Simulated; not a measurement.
**NS (doublet): correlated methods under varied settings at distance N1–S2 = 1.649 Å**

Aim: run NS (doublet) at one geometry under a spread of methods and options, and see what each costs and gives.

The runs use an electronic-structure code, Gaussian basis; the settings change from run to run.

27 further runs of the same task are left out: 7 for a known fault of the program, 17 that didn't finish, 3 set aside as unsound or not needed.

### 1 What is computed

The geometry derives from a PBE0/def2-TZVP stationary point (not a proven minimum). One bond is set to the value named and the two fragments are kept rigid.

2 atoms, charge 0, spin multiplicity 2.

Atoms are counted from 1 here; the program's logs count them from 0.

Bond lengths: N1–S2 1.649 Å.

### 2 CISD/6-31G

in.yaml

```yaml
crystal:
  periodic: [false, false, false]
  atoms:
    - {symbol: N, position_ang: [0.000000, 0.000000, 0.000000]}
    - {symbol: S, position_ang: [0.000000, 0.000000, 1.649000]}
basis:
  gaussian: {orbitals: 6-31G}
magnetization: {spin_polarized: false, initial_magnetization: 1}
correlation: {active_space: {ras: {orbitals: [5, 1, 10], electrons: 11, max_holes: 2, max_particles: 2}, fixed_orbitals: true}}
accuracy: high
output: {forces: true}
```

On the command line:

```sh
$ dft run in.yaml --threads 1 --pin off --events-out ev --progress --plain --max-ram 2393MiB
```

What it wrote:

```text
Functional definition: HF
  name "HF"
  cite "Fock, Z. Phys. 61, 126 (1930) doi:10.1007/BF01340294"
  parent pbe
  exchange = exact_x
  correlation = 0
466 factors; integrals over basis functions are off by at most 3.0e-9 eV
mean field evaluation 1: about -12293.0217 eV, gradient 1.2e1 eV
mean field evaluation 2: about -12293.1277 eV, gradient 1.2e1 eV
mean field evaluation 4: about -12293.8601 eV, gradient 2.4e0 eV
mean field evaluation 8: about -12294.0400 eV, gradient 4.4e-1 eV
mean field evaluation 16: about -12294.0457 eV, gradient 3.8e-5 eV
mean field evaluation 32: about -12289.8546 eV, gradient 4.1e-4 eV
mean field evaluation 64: about -12289.8440 eV, gradient 1.1e0 eV
mean field -12294.04568919 eV, -451.7978458743 hartree, gradient 2.2e-8 eV, S^2 0.750000; 4 other end points of the search recorded, 0 dependent functions left out
reference -12294.04568919 eV, -451.7978458743 hartree; 12, 11 occupied and 10, 11 virtual orbitals, 466 factors
state -12298.79909268 eV, -451.9725302305 hartree
the calculation of the forces begins
Total energy: -12298.79909268 eV, -451.9725302305 hartree
Atom 0 at     0.000000     0.000000     0.000000 Å, force     0.000000    -0.000000     1.105878 eV/Å
Atom 1 at     0.000000     0.000000     1.649000 Å, force     0.000000     0.000000    -1.105878 eV/Å
Dipole moment:    -0.000000    -0.000000     0.284488 e Å
```

It took 0.96 s on 1 thread of Intel Xeon Platinum 8488C, shared host.

From the report: 1,886 determinants.

### 3 CCSDT(Q) on ROHF/STO-3G

in.yaml

```yaml
crystal:
  periodic: [false, false, false]
  atoms:
    - {symbol: N, position_ang: [0.000000, 0.000000, 0.000000]}
    - {symbol: S, position_ang: [0.000000, 0.000000, 1.649000]}
basis:
  gaussian: {orbitals: STO-3G}
magnetization: {spin_polarized: false, initial_magnetization: 1}
correlation: {method: ccsdt_q, electrons: outside_noble_gas}
scf: {lower_state_search: off}
```

Launched as before.

What it wrote, cut to the lines that bear on the results:

```text
Functional definition: HF
  name "HF"
  cite "Fock, Z. Phys. 61, 126 (1930) doi:10.1007/BF01340294"
  parent pbe
[...]
223 factors; integrals over basis functions are off by at most 3.6e-8 eV
[...]
mean field -12158.50672478 eV, -446.8168808039 hartree, gradient 5.7e-7 eV, S^2 0.750000; 0 other end points of the search recorded, 0 dependent functions left out
6 core orbitals not correlated: weight in the atoms' cores, before any rotation towards them, 1.000 or more for the frozen orbitals, at most 0.000 for the correlated occupied ones
reference -12158.50672478 eV, -446.8168808039 hartree; 6, 5 occupied and 2, 3 virtual orbitals, 223 factors
second order -3.48004273 eV of doubles, -0.01865438 eV of singles
cycle   1  -3.38045428 eV  change   -2.1e-1 eV  update   1.2e-1
[...]
cycle  19  -3.98474229 eV  change    7.9e-7 eV  update   6.4e-7
perturbative correction -0.03793174 eV, -0.0013939657 hartree
WARN: these amplitudes may be one of several solutions (largest doubles amplitude 0.26, level shift 1.86 eV)
Total energy: -12162.52939881 eV, -446.9647113477 hartree
Checks for a lower state left out: stability, starts, cluster_reference, orbital_swaps, neighbouring_geometries, increment
```

Run time: 1.3 s. Hardware: 1 thread of Intel Xeon Platinum 8488C, shared host.

From the report: correlation -4.0227 eV; T1 0.041; largest double amplitude 0.26. The report flags that the cluster equations may have other roots.

### 4 MP2 on UHF/STO-3G

in.yaml

```yaml
crystal:
  periodic: [false, false, false]
  atoms:
    - {symbol: N, position_ang: [0.000000, 0.000000, 0.000000]}
    - {symbol: S, position_ang: [0.000000, 0.000000, 1.649000]}
basis:
  gaussian: {orbitals: STO-3G}
magnetization: {spin_polarized: true, initial_magnetization: 1}
correlation: {method: mp2, electrons: all}
output: {forces: true}
```

Launched as before.

What it wrote, cut to the lines that bear on the results:

```text
Functional definition: HF
  name "HF"
  cite "Fock, Z. Phys. 61, 126 (1930) doi:10.1007/BF01340294"
  parent pbe
[...]
159 factors; integrals over basis functions are off by at most 1.6e-5 eV
[...]
mean field -12160.16410097 eV, -446.8777882555 hartree, gradient 2.0e-6 eV, S^2 1.534344; 10 other end points of the search recorded, 0 dependent functions left out
reference -12160.16410097 eV, -446.8777882555 hartree; 12, 11 occupied and 2, 3 virtual orbitals, 159 factors
second order -0.99394583 eV of doubles, -0.00000000 eV of singles
[...]
Total energy: -12161.15804681 eV, -446.9143150912 hartree
Atom 0 at     0.000000     0.000000     0.000000 Å, force     0.000000     0.000000     0.370545 eV/Å
Atom 1 at     0.000000     0.000000     1.649000 Å, force    -0.000000    -0.000000    -0.370545 eV/Å
Dipole moment:    -0.000000    -0.000000     0.224514 e Å
```

Run time: 0.21 s. Hardware: 1 thread of Intel Xeon Platinum 8488C, shared host.

From the report: ⟨S²⟩ of the determinant 1.534 (pure doublet: 0.75). The determinant is far from a pure spin state, so its energy mixes those of several spin states (harmless only where they are near-degenerate, as at dissociation).

### 5 BCCD/6-31++G**

in.yaml

```yaml
crystal:
  periodic: [false, false, false]
  atoms:
    - {symbol: N, position_ang: [0.000000, 0.000000, 0.000000]}
    - {symbol: S, position_ang: [0.000000, 0.000000, 1.649000]}
basis:
  gaussian: {orbitals: "6-31++G**"}
magnetization: {spin_polarized: false, initial_magnetization: 1}
hamiltonian: {xc: {name: PBE}}
correlation: {method: bccd, electrons: outside_noble_gas}
```

The command is unchanged.

What it wrote, cut to the lines that bear on the results:

```text
Functional definition: PBE
  name "PBE"
  cite "Perdew, Burke & Ernzerhof, Phys. Rev. Lett. 77, 3865 (1996) doi:10.1103/PhysRevLett.77.3865"
  parent pbe
[...]
369 factors; integrals over basis functions are off by at most 8.8e-4 eV
[...]
mean field -12316.13440515 eV, -452.6095912136 hartree, gradient 2.8e-6 eV, S^2 0.750000; 1 other end points of the search recorded, 0 dependent functions left out
unrestricted determinant -12296.74099954 eV, -451.8968967027 hartree, S^2 1.4608
6 core orbitals not correlated: weight in the atoms' cores, before any rotation towards them, 1.000 or more for the frozen orbitals, at most 0.000 for the correlated occupied ones
reference -12294.95167364 eV, -451.8311401889 hartree; 6, 5 occupied and 30, 31 virtual orbitals, 369 factors
second order -9.20096512 eV of doubles, -0.48820482 eV of singles
cycle   1  -8.05844026 eV  change     1.6e0 eV  update   1.8e-1
[...]
cycle  17  -8.98826539 eV  change    1.7e-6 eV  update   2.9e-6
WARN: the results are in doubt because among natural orbitals full CI differs from the method by -0.183 eV
Total energy: -12303.93993903 eV, -452.1614528494 hartree
In doubt: among natural orbitals full CI differs from the method by -0.183 eV
```

Run time: 2 s. Hardware: 1 thread of Intel Xeon Platinum 8488C, shared host.

From the report: correlation -8.9883 eV; largest double amplitude 0.16. Mind the lines of doubt at the end of the log.

### 6 CCSD(T) on UHF/cc-pVDZ

in.yaml

```yaml
crystal:
  periodic: [false, false, false]
  atoms:
    - {symbol: N, position_ang: [0.000000, 0.000000, 0.000000]}
    - {symbol: S, position_ang: [0.000000, 0.000000, 1.649000]}
basis:
  gaussian: {orbitals: cc-pVDZ}
magnetization: {spin_polarized: true, initial_magnetization: 1}
correlation: {method: ccsd_t, electrons: all}
scf: {lower_state_search: light}
```

The command is unchanged.

What it wrote, cut to the lines that bear on the results:

```text
Functional definition: HF
  name "HF"
  cite "Fock, Z. Phys. 61, 126 (1930) doi:10.1007/BF01340294"
  parent pbe
[...]
332 factors; integrals over basis functions are off by at most 1.2e-3 eV
[...]
mean field -12297.31828908 eV, -451.9181117021 hartree, gradient 2.2e-6 eV, S^2 1.452800; 10 other end points of the search recorded, 0 dependent functions left out
determinant -12297.31828908 eV, -451.9181117021 hartree, with singles and doubles -12304.90596127 eV, -452.1969535119 hartree
determinant -12296.73991883 eV, -451.8968569873 hartree, with singles and doubles -12304.82619346 eV, -452.1940220990 hartree
determinant -12295.13782080 eV, -451.8379809706 hartree, with singles and doubles -12301.88769917 eV, -452.0860344254 hartree
determinant -12297.31828908 eV, -451.9181117021 hartree, with singles and doubles -12304.94434012 eV, -452.1983639087 hartree
determinant -12296.73991883 eV, -451.8968569873 hartree, with singles and doubles -12304.89526817 eV, -452.1965605477 hartree
determinant -12296.41817098 eV, -451.8850329719 hartree, with singles and doubles -12304.92662705 eV, -452.1977129651 hartree
determinant -12296.41817098 eV, -451.8850329719 hartree, with singles and doubles -12304.92840706 eV, -452.1977783793 hartree
reference -12297.31828908 eV, -451.9181117021 hartree; 12, 11 occupied and 20, 21 virtual orbitals, 332 factors
second order -6.20318540 eV of doubles, -0.00000000 eV of singles
cycle   1  -7.62605200 eV  change   -9.6e-7 eV  update   1.4e-6
perturbative correction -0.38181824 eV, -0.0140315614 hartree
Total energy: -12305.32615932 eV, -452.2123955054 hartree
```

It took 4.7 s on 1 thread of Intel Xeon Platinum 8488C, shared host.

From the report: ⟨S²⟩ of the determinant 1.453 (pure doublet: 0.75); correlation -8.0079 eV; T1 0.065; largest double amplitude 0.20. The determinant is far from a pure spin state, so its energy mixes those of several spin states (harmless only where they are near-degenerate, as at dissociation).

### 7 CCSDT(Q)/B on UHF/cc-pVDZ

in.yaml, as its differences from that of step 6:

```diff
@@ -8,3 +8,4 @@
 magnetization: {spin_polarized: true, initial_magnetization: 1}
-correlation: {method: ccsd_t, electrons: all}
-scf: {lower_state_search: light}
+correlation: {method: ccsdt_q_b, electrons: outside_noble_gas}
+scf: {lower_state_search: off}
+output: {forces: true}
```

Launched as before.

What it wrote, cut to the lines that bear on the results:

```text
Functional definition: HF
  name "HF"
  cite "Fock, Z. Phys. 61, 126 (1930) doi:10.1007/BF01340294"
  parent pbe
[...]
581 factors; integrals over basis functions are off by at most 1.4e-7 eV
[...]
mean field -12297.31835537 eV, -451.9181141380 hartree, gradient 2.2e-6 eV, S^2 1.452800; 0 other end points of the search recorded, 0 dependent functions left out
6 core orbitals not correlated: weight in the atoms' cores, before any rotation towards them, 1.000 or more for the frozen orbitals, at most 0.000 for the correlated occupied ones
reference -12297.31835537 eV, -451.9181141380 hartree; 6, 5 occupied and 20, 21 virtual orbitals, 581 factors
second order -5.97491758 eV of doubles, -0.00000000 eV of singles
cycle   1  -6.48615106 eV  change   -5.1e-1 eV  update   1.1e-1
[...]
cycle  24  -7.89502461 eV  change    4.4e-8 eV  update   4.5e-7
perturbative correction -0.05795170 eV, -0.0021296857 hartree
[...]
Total energy: -12305.27133167 eV, -452.2103806265 hartree
Atom 0 at     0.000000     0.000000     0.000000 Å, force    -0.000000     0.000000     3.518947 eV/Å
Atom 1 at     0.000000     0.000000     1.649000 Å, force    -0.000000    -0.000000    -3.518947 eV/Å
Dipole moment:    -0.000000    -0.000000     0.304967 e Å
Checks for a lower state left out: starts, cluster_reference, orbital_swaps, neighbouring_geometries, increment
```

Wall time 52 s (1 thread of Intel Xeon Platinum 8488C, shared host); peak memory 0.72 GiB.

From the report: ⟨S²⟩ of the determinant 1.453 (pure doublet: 0.75); correlation -7.9530 eV; T1 0.110; largest double amplitude 0.27. The determinant is far from a pure spin state, so its energy mixes those of several spin states (harmless only where they are near-degenerate, as at dissociation).

### 8 The runs in one table

 † marks a result that the program doubts.

| level | correlated | functions | energy (eV) | time |
| --- | --- | --- | --- | --- |
| CISD/6-31G | outside noble gas | 22 | -12298.7991 | 0.96 s |
| CCSDT(Q) on ROHF/STO-3G † | outside noble gas | 14 | -12162.5294 | 1.3 s |
| MP2 on UHF/STO-3G | all | 14 | -12161.1580 | 0.21 s |
| BCCD/6-31++G** (on PBE orbitals) † | outside noble gas | 42 | -12303.9399 | 2 s |
| CCSD(T) on UHF/cc-pVDZ | all | 32 | -12305.3262 | 4.7 s |
| CCSDT(Q)/B on UHF/cc-pVDZ | outside noble gas | 32 | -12305.2713 | 52 s |

### 9 What came out

| quantity | value |
| --- | --- |
| runs | 6 |
| quickest | MP2 on UHF/STO-3G, 0.21 s |
| slowest | CCSDT(Q)/B on UHF/cc-pVDZ, 52 s |

In words: Total energies in different bases, with other cores or another treatment of relativity can't be set against each other. CCSDT(Q)/B on UHF/cc-pVDZ took 245 times as long as MP2 on UHF/STO-3G; the jobs differ in more than the method.
